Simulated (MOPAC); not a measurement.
Input file for MOPAC: PM3 on SiH, 2S+1 = 2, a point of a bond scan (R = 1.835 Å).

```
PM3 1SCF PRECISE CHARGE=0 UHF MS=0.5 THREADS=1
HSi

Si    -0.00000000 1    -0.00000000 1    -0.10197149 1
H      0.00000000 1     0.00000000 1     1.73351532 1
```

Program output:

```
*******************************************************************************
 **                                                                           **
 **                              MOPAC v23.2.5                                **
 **                                                                           **
 *******************************************************************************
 ** MOPAC's Digital Object Identifier: https://doi.org/10.5281/zenodo.6511958 **
 **                                                                           **
 ** Please cite the open-source release paper for use of this MOPAC version:  **
 ** J. E. Moussa and J. J. P. Stewart (2026)                                  **
 ** MOPAC: An open-source semiempirical molecular orbital program             **
 ** J. Open Source Softw., 11(119), 8025, https://doi.org/10.21105/joss.08025 **
 *******************************************************************************

                              PM3 CALCULATION RESULTS

 *******************************************************************************
 *  PM3        - The PM3 Hamiltonian to be used
 *  UHF        - UNRESTRICTED HARTREE-FOCK CALCULATION
 *
 *
 *
 *                 CHARGE ON SYSTEM = 0
 *
 *
 *
 *  MS=        - IN MECI, MAGNETIC COMPONENT OF SPIN =  0.5
 *  PRECISE    - TIGHTER CRITERIA TO BE USED
 *  1SCF       - DO 1 SCF AND THEN STOP
 *  THREADS=1  - MULTI-THREADING NOT USED
 *  T=         - A TIME OF 172800.0 SECONDS REQUESTED
 *  DUMP=N     - RESTART FILE WRITTEN EVERY 7200.0 SECONDS REQUESTED
 *******************************************************************************
PM3 1SCF PRECISE CHARGE=0 UHF MS=0.5 THREADS=1
 HSi

   ATOM   CHEMICAL          X               Y               Z
  NUMBER   SYMBOL      (ANGSTROMS)     (ANGSTROMS)     (ANGSTROMS)

     1      Si         -0.00000000  *  -0.00000000  *  -0.10197149  *
     2       H          0.00000000  *   0.00000000  *   1.73351532  *



          CARTESIAN COORDINATES

    NO.       ATOM           X           Y           Z

     1        Si         -0.0000     -0.0000     -0.1020
     2         H          0.0000      0.0000      1.7335

  H: (PM3): J. J. P. STEWART, J. COMP. CHEM. 10, 209 (1989).
 Si: (PM3): J. J. P. STEWART, J. COMP. CHEM. 10, 209 (1989).

           Empirical Formula: H Si  =     2 atoms



      MOLECULAR POINT GROUP   :   C*v


          UHF CALCULATION, NO. OF ALPHA ELECTRONS =    3
                           NO. OF BETA  ELECTRONS =    2

 -------------------------------------------------------------------------------
 PM3 1SCF PRECISE CHARGE=0 UHF MS=0.5 THREADS=1
 HSi



     1SCF WAS SPECIFIED, SO BFGS WAS NOT USED
     SCF FIELD WAS ACHIEVED


                              PM3 CALCULATION
                                                       MOPAC v23.2.5 Linux




          FINAL HEAT OF FORMATION =        108.78018 KCAL/MOL =     455.13629 KJ/MOL


          COSMO AREA              =         78.02 SQUARE ANGSTROMS
          COSMO VOLUME            =         64.08 CUBIC ANGSTROMS

          IONIZATION POTENTIAL    =          7.209424 EV
          ALPHA SOMO LUMO (EV)    =         -7.209 -2.847
          BETA  SOMO LUMO (EV)    =         -8.756 -1.835
          NO. OF ALPHA ELECTRONS  =          3
          NO. OF BETA  ELECTRONS  =          2
          MOLECULAR WEIGHT        =         29.0934         POINT GROUP:  C*v

          MOLECULAR DIMENSIONS (Angstroms)

            Atom       Atom       Distance
            H     2   Si     1     1.83549
            H     2   Si     1     0.00000
           Si     1    H     2     0.00000


          SCF CALCULATIONS        =          1





   ATOM   CHEMICAL          X               Y               Z
  NUMBER   SYMBOL      (ANGSTROMS)     (ANGSTROMS)     (ANGSTROMS)

     1      Si         -0.00000000  *  -0.00000000  *  -0.10197149  *
     2       H          0.00000000  *   0.00000000  *   1.73351532  *

                             CARTESIAN COORDINATES

   1   Si       -0.000000000    -0.000000000    -0.101971490
   2    H        0.000000000     0.000000000     1.733515320


           Empirical Formula: H Si  =     2 atoms



      MOLECULAR POINT GROUP   :   C*v


          ALPHA EIGENVALUES
 -12.53218  -8.97564  -7.20942  -2.84716   1.80752


           BETA EIGENVALUES
 -12.51844  -8.75619  -1.83473  -0.23666   1.39979


              NET ATOMIC CHARGES AND DIPOLE CONTRIBUTIONS

  ATOM NO.   TYPE          CHARGE      No. of ELECS.   s-Pop       p-Pop
    1         Si           0.207087        3.7929     1.92331     1.86960
    2          H          -0.207087        1.2071     1.20709
 DIPOLE           X         Y         Z       TOTAL
 POINT-CHG.     0.000     0.000    -1.826     1.826
 HYBRID        -0.000     0.000     1.930     1.930
 SUM           -0.000     0.000     0.104     0.104


          ATOMIC ORBITAL ELECTRON POPULATIONS

     Atom    s        px        py        pz
    1 Si   1.92331   1.00000   0.00000   0.86960
    2  H   1.20709


                    (SZ)    =    0.500000
                    (S**2)  =    0.831025


          ATOMIC ORBITAL SPIN POPULATIONS

    Atom   Total    s     px     py     pz
         Atomic
    1 Si  1.2687 -0.011  1.000  0.000  0.279
    2  H -0.2687 -0.269

 **********************
 *                    *
 * JOB ENDED NORMALLY *
 *                    *
 **********************




 == MOPAC DONE ==
```

The run finished.

Cost: around 0.010 core-seconds (rough).
